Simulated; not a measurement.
**AlO+ (triplet): one geometry, many settings**

What do other methods and options give for AlO+ (triplet) at this geometry, and how long do they take?

Computed with an electronic-structure code, Gaussian basis. Level: the settings change from run to run.

18 further runs of the same task are left out: 5 for a known fault of the program, 5 that didn't finish, 8 set aside as unsound or not needed.

## Step 1: What is computed

The geometry is a PBE0/def2-TZVP stationary point (not a proven minimum) of the parent state, kept for this charge and spin.

2 atoms, charge 1, spin multiplicity 3.

Atoms are counted from 1 here; the program's logs count them from 0.

Bond lengths: Al1–O2 1.620 Å.

## Step 2: CCSD on ROHF/cc-pVDZ

in.yaml reads:

```yaml
crystal:
  periodic: [false, false, false]
  atoms:
    - {symbol: Al, position_ang: [0.000000, 0.000000, 0.000000]}
    - {symbol: O, position_ang: [0.000000, 0.000000, 1.620001]}
basis:
  gaussian: {orbitals: cc-pVDZ}
total_charge: 1
magnetization: {spin_polarized: false, initial_magnetization: 2}
correlation: {method: ccsd, electrons: valence}
output: {forces: true}
```

Launch:

```console
$ dft run in.yaml --threads 1 --pin off --events-out ev --progress --plain --max-ram 2393MiB
```

The program printed (excerpt; [...] marks lines left out):

```text
Functional definition: HF
  name "HF"
  cite "Fock, Z. Phys. 61, 126 (1930) doi:10.1007/BF01340294"
  parent pbe
[...]
309 factors; integrals over basis functions are off by at most 5.5e-4 eV
[...]
mean field -8610.71463497 eV, -316.4379262830 hartree, gradient 4.3e-6 eV, S^2 2.000000; 9 other end points of the search recorded, 0 dependent functions left out
[...]
determinant -8610.71463497 eV, -316.4379262830 hartree, with singles and doubles -8615.59878840 eV, -316.6174156110 hartree
determinant -8609.38516747 eV, -316.3890692538 hartree, with singles and doubles -8614.24515573 eV, -316.5676705280 hartree
determinant -8607.85846898 eV, -316.3329641191 hartree, with singles and doubles -8612.45025649 eV, -316.5017091975 hartree
6 core orbitals not correlated: weight in the atoms' cores, before any rotation towards them, 1.000 or more for the frozen orbitals, at most 0.000 for the correlated occupied ones
reference -8610.71463497 eV, -316.4379262830 hartree; 5, 3 occupied and 21, 23 virtual orbitals, 309 factors
second order -4.42448405 eV of doubles, -0.07569124 eV of singles
cycle   1  -4.88602542 eV  change   -1.9e-3 eV  update   1.4e-3
[...]
cycle  10  -4.88739128 eV  change   -1.4e-7 eV  update   5.2e-7
[...]
Total energy: -8615.60202625 eV, -316.6175345998 hartree
Atom 0 at     0.000000     0.000000     0.000000 Å, force     0.000000    -0.000000    -5.450559 eV/Å
Atom 1 at     0.000000     0.000000     1.620001 Å, force     0.000000     0.000000     5.450559 eV/Å
Dipole moment:    -0.000000     0.000000    -0.938914 e Å
```

Run time: 1.7 s. Hardware: 1 thread of Arm Neoverse V1, shared host.

From the report: correlation -4.8874 eV; T1 0.033; largest double amplitude 0.04.

## Step 3: BCCD(T) on UHF/6-31G

in.yaml reads:

```yaml
crystal:
  periodic: [false, false, false]
  atoms:
    - {symbol: Al, position_ang: [0.000000, 0.000000, 0.000000]}
    - {symbol: O, position_ang: [0.000000, 0.000000, 1.620001]}
basis:
  gaussian: {orbitals: 6-31G}
total_charge: 1
magnetization: {spin_polarized: true, initial_magnetization: 2}
correlation: {method: bccd_t, electrons: outside_noble_gas}
accuracy: high
scf: {lower_state_search: full}
```

The command is unchanged.

The program printed (excerpt; [...] marks lines left out):

```text
Functional definition: HF
  name "HF"
  cite "Fock, Z. Phys. 61, 126 (1930) doi:10.1007/BF01340294"
  parent pbe
[...]
414 factors; integrals over basis functions are off by at most 2.8e-9 eV
[...]
mean field -8609.18843606 eV, -316.3818395076 hartree, gradient 6.2e-8 eV, S^2 2.011596; 18 other end points of the search recorded, 0 dependent functions left out
determinant -8609.18843606 eV, -316.3818395076 hartree, with singles and doubles -8612.20365465 eV, -316.4926467473 hartree
determinant -8607.97125589 eV, -316.3371089613 hartree, with singles and doubles -8610.96076380 eV, -316.4469713508 hartree
determinant -8606.66610567 eV, -316.2891455755 hartree, with singles and doubles -8609.30693557 eV, -316.3861942842 hartree
determinant -8603.97991463 eV, -316.1904298756 hartree, with singles and doubles -8607.06128658 eV, -316.3036682063 hartree
determinant -8603.71499086 eV, -316.1806941068 hartree, with singles and doubles -8606.79504711 eV, -316.2938840860 hartree
6 core orbitals not correlated: weight in the atoms' cores, before any rotation towards them, 1.000 or more for the frozen orbitals, at most 0.000 for the correlated occupied ones
reference -8609.18843606 eV, -316.3818395076 hartree; 5, 3 occupied and 11, 13 virtual orbitals, 414 factors
second order -2.74592720 eV of doubles, -0.00000000 eV of singles
cycle   1  -2.98782622 eV  change    2.7e-2 eV  update   1.8e-2
[...]
cycle  23  -2.98551447 eV  change   5.5e-10 eV  update  5.6e-10
perturbative correction -0.11407141 eV, -0.0041920470 hartree
Total energy: -8612.28802193 eV, -316.4957471876 hartree
```

It took 1.7 s on 1 thread of Arm Neoverse V1, shared host.

From the report: ⟨S²⟩ of the determinant 2.012 (pure triplet: 2.00); correlation -3.0996 eV; largest double amplitude 0.05.

## Step 4: BCCD(T)/6-31G

in.yaml: that of step 3 with these lines changed.

```diff
@@ -9,4 +9,3 @@
 magnetization: {spin_polarized: true, initial_magnetization: 2}
-correlation: {method: bccd_t, electrons: outside_noble_gas}
-accuracy: high
-scf: {lower_state_search: full}
+hamiltonian: {xc: {name: r2SCAN}}
+correlation: {method: bccd_t, electrons: valence}
```

Launched as before.

The program printed (excerpt; [...] marks lines left out):

```text
Functional definition: r2SCAN
  name "r2SCAN"
  cite "Furness, Kaplan, Ning, Perdew & Sun, J. Phys. Chem. Lett. 11, 8208 (2020) doi:10.1021/acs.jpclett.0c02405"
  cite "Furness, Kaplan, Ning, Perdew & Sun, J. Phys. Chem. Lett. 11, 9248 (2020) doi:10.1021/acs.jpclett.0c03077"
  parent r2scan
[...]
214 factors; integrals over basis functions are off by at most 1.3e-4 eV
[...]
mean field -8629.26027118 eV, -317.1194658431 hartree, gradient 4.0e-6 eV, S^2 2.003583; 3 other end points of the search recorded, 0 dependent functions left out
6 core orbitals not correlated: weight in the atoms' cores, before any rotation towards them, 1.000 or more for the frozen orbitals, at most 0.000 for the correlated occupied ones
reference -8608.85833273 eV, -316.3697084340 hartree; 5, 3 occupied and 11, 13 virtual orbitals, 214 factors
second order -3.10698371 eV of doubles, -0.23168118 eV of singles
cycle   1  -3.04855911 eV  change    2.8e-1 eV  update   1.0e-1
[...]
cycle  12  -3.28084613 eV  change    2.2e-6 eV  update   7.7e-6
perturbative correction -0.11448042 eV, -0.0042070778 hartree
Total energy: -8612.25365928 eV, -316.4944843832 hartree
```

Wall time 2.8 s (1 thread of Arm Neoverse V1, shared host).

From the report: ⟨S²⟩ of the determinant 2.004 (pure triplet: 2.00); correlation -3.3953 eV; largest double amplitude 0.05.

## Step 5: CASSCF(2,3)/def2-SVP

in.yaml reads:

```yaml
crystal:
  periodic: [false, false, false]
  atoms:
    - {symbol: Al, position_ang: [0.000000, 0.000000, 0.000000]}
    - {symbol: O, position_ang: [0.000000, 0.000000, 1.620001]}
basis:
  gaussian: {orbitals: def2-SVP}
total_charge: 1
magnetization: {spin_polarized: false, initial_magnetization: 2}
correlation: {active_space: {window: {electrons: 2, orbitals: 3}}}
```

Same command.

The program printed:

```text
Functional definition: HF
  name "HF"
  cite "Fock, Z. Phys. 61, 126 (1930) doi:10.1007/BF01340294"
  parent pbe
  exchange = exact_x
  correlation = 0
286 factors; integrals over basis functions are off by at most 5.2e-4 eV
mean field evaluation 1: about -8601.3813 eV, gradient 4.6e1 eV
mean field evaluation 2: about -8601.4314 eV, gradient 4.6e1 eV
mean field evaluation 4: about -8606.5759 eV, gradient 7.0e0 eV
mean field evaluation 8: about -8606.8993 eV, gradient 9.0e-1 eV
mean field evaluation 16: about -8600.2271 eV, gradient 3.1e1 eV
mean field evaluation 32: about -8603.9005 eV, gradient 5.1e-5 eV
mean field evaluation 64: about -8601.5528 eV, gradient 1.7e1 eV
mean field evaluation 96: about -8596.8351 eV, gradient 5.2e1 eV
mean field -8606.90751336 eV, -316.2980171447 hartree, gradient 6.7e-6 eV, S^2 2.000000; 9 other end points of the search recorded, 0 dependent functions left out
reference -8606.90751336 eV, -316.2980171447 hartree; 11, 9 occupied and 21, 23 virtual orbitals, 286 factors
state -8606.90751336 eV, -316.2980171447 hartree
Total energy: -8606.90751336 eV, -316.2980171447 hartree
```

Run time: 0.6 s. Hardware: 1 thread of Arm Neoverse V1, shared host.

From the report: 9 determinants; active occupations 1.00, 1.00, 0.00. With so small a space the active step adds no correlation: the energy is the mean field's.

## Step 6: BCCD on UHF/6-31G*

in.yaml reads:

```yaml
crystal:
  periodic: [false, false, false]
  atoms:
    - {symbol: Al, position_ang: [0.000000, 0.000000, 0.000000]}
    - {symbol: O, position_ang: [0.000000, 0.000000, 1.620001]}
basis:
  gaussian: {orbitals: "6-31G*", point_charges: [{charge: -0.50, position_ang: [3.357, 0.222, 0.451]}]}
total_charge: 1
magnetization: {spin_polarized: true, initial_magnetization: 2}
correlation: {method: bccd, electrons: outside_noble_gas}
```

The command is unchanged.

The program printed (excerpt; [...] marks lines left out):

```text
Functional definition: HF
  name "HF"
  cite "Fock, Z. Phys. 61, 126 (1930) doi:10.1007/BF01340294"
  parent pbe
[...]
290 factors; integrals over basis functions are off by at most 8.1e-4 eV
[...]
mean field -8612.83227810 eV, -316.5157482327 hartree, gradient 2.2e-6 eV, S^2 2.009141; 12 other end points of the search recorded, 0 dependent functions left out
determinant -8612.83227810 eV, -316.5157482327 hartree, with singles and doubles -8617.41449458 eV, -316.6841415826 hartree
determinant -8612.76395312 eV, -316.5132373360 hartree, with singles and doubles -8617.34650902 eV, -316.6816431591 hartree
determinant -8611.35424779 eV, -316.4614316209 hartree, with singles and doubles -8615.94420998 eV, -316.6301096200 hartree
determinant -8609.87342975 eV, -316.4070125614 hartree, with singles and doubles -8614.14733507 eV, -316.5640756851 hartree
determinant -8612.83227810 eV, -316.5157482327 hartree, with singles and doubles -8617.43760723 eV, -316.6849909565 hartree
determinant -8612.76395312 eV, -316.5132373360 hartree, with singles and doubles -8617.36723446 eV, -316.6824048051 hartree
6 core orbitals not correlated: weight in the atoms' cores, before any rotation towards them, 1.000 or more for the frozen orbitals, at most 0.000 for the correlated occupied ones
reference -8612.83227810 eV, -316.5157482327 hartree; 5, 3 occupied and 23, 25 virtual orbitals, 290 factors
second order -4.21455967 eV of doubles, -0.00000000 eV of singles
cycle   1  -4.58561829 eV  change    2.0e-2 eV  update   1.4e-2
[...]
cycle   9  -4.58329747 eV  change    1.8e-6 eV  update   5.5e-6
Total energy: -8617.41557557 eV, -316.6841813081 hartree
```

Run time: 1.7 s. Hardware: 1 thread of Arm Neoverse V1, shared host.

From the report: ⟨S²⟩ of the determinant 2.009 (pure triplet: 2.00); correlation -4.5833 eV; largest double amplitude 0.04.

## Step 7: MRCISD+Q(6,8)/6-31G

in.yaml reads:

```yaml
crystal:
  periodic: [false, false, false]
  atoms:
    - {symbol: Al, position_ang: [0.000000, 0.000000, 0.000000]}
    - {symbol: O, position_ang: [0.000000, 0.000000, 1.620001]}
basis:
  gaussian: {orbitals: 6-31G}
total_charge: 1
magnetization: {spin_polarized: false, initial_magnetization: 2}
correlation: {method: fic_mrcisd_q, electrons: outside_noble_gas, active_space: {window: {electrons: 6, orbitals: 8}}}
```

Same command.

The program printed (excerpt; [...] marks lines left out):

```text
Functional definition: HF
  name "HF"
  cite "Fock, Z. Phys. 61, 126 (1930) doi:10.1007/BF01340294"
  parent pbe
[...]
214 factors; integrals over basis functions are off by at most 1.3e-4 eV
[...]
mean field -8609.11549453 eV, -316.3791589559 hartree, gradient 1.7e-6 eV, S^2 2.000000; 8 other end points of the search recorded, 0 dependent functions left out
reference -8609.11549453 eV, -316.3791589559 hartree; 11, 9 occupied and 11, 13 virtual orbitals, 214 factors
state -8611.15307684 eV, -316.4540387247 hartree
contracted CI cycle   1: correlation 0.00000000 eV, 0.0000000000 hartree, residual 9.62e0 eV
contracted CI cycle   2: correlation -1.04412228 eV, -0.0383707859 hartree, residual 1.88e0 eV
contracted CI cycle   3: correlation -1.09862166 eV, -0.0403736013 hartree, residual 6.04e-1 eV
contracted CI cycle   4: correlation -1.10466933 eV, -0.0405958492 hartree, residual 2.34e-1 eV
contracted CI cycle   5: correlation -1.10548931 eV, -0.0406259828 hartree, residual 7.51e-2 eV
contracted CI cycle   6: correlation -1.10557895 eV, -0.0406292770 hartree, residual 2.75e-2 eV
contracted CI cycle   7: correlation -1.10559098 eV, -0.0406297191 hartree, residual 1.00e-2 eV
contracted CI cycle   8: correlation -1.10559255 eV, -0.0406297767 hartree, residual 3.53e-3 eV
contracted CI cycle   9: correlation -1.10559273 eV, -0.0406297834 hartree, residual 1.16e-3 eV
state -8611.15307684 eV, -316.4540387247 hartree; corrected -8612.27762477 eV, -316.4953650989 hartree
Total energy: -8612.27762477 eV, -316.4953650989 hartree
```

It took 11 s on 1 thread of Arm Neoverse V1, shared host.

From the report: 1,550 determinants; active occupations 1.97, 1.97, 1.00, 0.99, 0.03, 0.02, 0.01, 0.00.

## Step 8: The runs in one table

Where basis and cores are those of an earlier FCI/6-31G run (-8612.3117 eV), and the state is the same kind, the miss against it is given.

```tsv
level	correlated	functions	energy (eV)	from FCI (meV)	time
CCSD on ROHF/cc-pVDZ	valence	32	-8615.6020		1.7 s
BCCD(T) on UHF/6-31G	outside noble gas	22	-8612.2880	23.7	1.7 s
BCCD(T)/6-31G (on r2SCAN orbitals)	valence	22	-8612.2537	58.0	2.8 s
CASSCF(2,3)/def2-SVP		32	-8606.9075		0.6 s
BCCD on UHF/6-31G* (beside a point charge)	outside noble gas	34	-8617.4156		1.7 s
MRCISD+Q(6,8)/6-31G	outside noble gas	22	-8612.2776	34.1	11 s
```

## Step 9: Results

```
quantity                        value
    runs                            6
quickest  CASSCF(2,3)/def2-SVP, 0.6 s
 slowest    MRCISD+Q(6,8)/6-31G, 11 s
```

Total energies in different bases, with other cores or another treatment of relativity can't be set against each other. MRCISD+Q(6,8)/6-31G took 18 times as long as CASSCF(2,3)/def2-SVP; the jobs differ in more than the method. Among the correlated runs with a miss given, it spans +24 to +58 meV. Cores frozen from Kohn-Sham orbitals shift the total energy.
